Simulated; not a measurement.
Results of RPBE (plane waves, PAW) for chalcopyrite AgAlSe2.

Numerical settings: plane-wave cutoff 520 eV, 8×8×8 k mesh, Fermi–Dirac smearing 0.01 eV, no spin polarisation, scalar-relativistic PAW data made under PBE.

Properties against volume:

Shape and atoms are relaxed at each volume.

```tsv
V (Å³/atom)	P (GPa)	direct gap at Γ (eV)	c (Å)	a (Å)
25.228	2.05	1.290	11.031	6.049
25.754	0.97	1.236	11.119	6.088
26.279	0.00	1.186	11.205	6.126
26.805	-0.85	1.141	11.290	6.163
27.331	-1.60	1.098	11.374	6.200
```

A straight line through the gaps at Γ against ln V gives a volume deformation potential dE_g(Γ)/d ln V of -2.4 eV: the gap at Γ widens under compression.

Measured, for comparison: band gap 2.55 eV (temperature not stated, no zero-point or thermal correction, direct or pseudo-direct at Γ; as tabulated in Ghosh et al. (2024), arXiv:2401.16805).

Note: the cell is over a tenth larger than the published one: the level's own overestimate first of all, though another phase or state, or a fault of the published cell, is possible; the bulk modulus comes from volumes at which shape and atoms were relaxed.

Spin–orbit coupling is not included.
